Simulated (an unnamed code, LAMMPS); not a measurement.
**How well does each level of theory give the bulk modulus B0 of zinc-blende CdTe?**

Reference value: 43.7 GPa (measured, room temperature, not corrected to a static lattice, our sources range from 42.0 to 43.7; as tabulated in Elmahjoubi et al. (2023), arXiv:2303.01780).

Question: What do BOP CdTe.bop.table, LDA, PBE, PBEsol+SOC, PBE-D3(BJ), PBE-D4, PBEsol-D3(BJ), r²SCAN, r²SCAN+SOC, B3LYP (VWN-RPA form), r²SCANh, Hartree–Fock give, and how far is each from the reference?

Answer: 
| level (code) | value (GPa) | cell (Å³/atom) | difference (%) |
|---|---|---|---|
| BOP CdTe.bop.table (LAMMPS) | 37.4 | 39.81 | -14.4 |
| LDA (unnamed code) | 46.2 | 32.90 | +5.7 |
| PBE (unnamed code) | 35.1 | 36.23 | -19.7 |
| PBEsol+SOC (unnamed code) | 41.0 | 34.17 | -6.2 |
| PBE-D3(BJ) (unnamed code) | 40.0 | 34.59 | -8.5 |
| PBE-D4 (unnamed code) | 40.2 | 34.56 | -8.0 |
| PBEsol-D3(BJ) (unnamed code) | 46.2 | 32.90 | +5.7 |
| r²SCAN (unnamed code) | 40.3 | 35.25 | -7.8 |
| r²SCAN+SOC (unnamed code) | 40.1 | 35.25 | -8.2 |
| B3LYP (VWN-RPA form) (unnamed code) | 34.7 | 37.14 | -21 |
| r²SCANh (unnamed code) | 41.5 | 35.05 | -5.0 |
| Hartree–Fock (unnamed code) | 36.9 | 38.48 | -15.6 |

The reference is not for a static lattice or low temperature, so close values are not ranked against it. Off by more than 20 %, or 28 % on the side where a correction would as a rule narrow the miss (bounds picked here): B3LYP (VWN-RPA form) (-21 %).

The reference isn't brought to a static lattice, while the calculations are for one, so the differences are not the levels' errors alone. A static lattice is as a rule stiffer than a warm one, by over a tenth in soft solids.  Hartree–Fock and BOP CdTe.bop.table: the cells are over a tenth larger than the measured one. All runs are in the zinc-blende structure, so this is the levels' own overestimate. Each level is taken at its own relaxed cell. Cutoffs and k meshes differ between the levels. The unnamed code's density-functional and Hartree–Fock values are scalar-relativistic unless marked +SOC, with PAW data made under PBE.

Empirical potentials (BOP CdTe.bop.table) are fitted to chosen data: where that held the value shown, agreement is built in, and what lay outside the fit can be far off.

Differences are worked out from the printed values.

The unnamed code is a program for electronic structure.
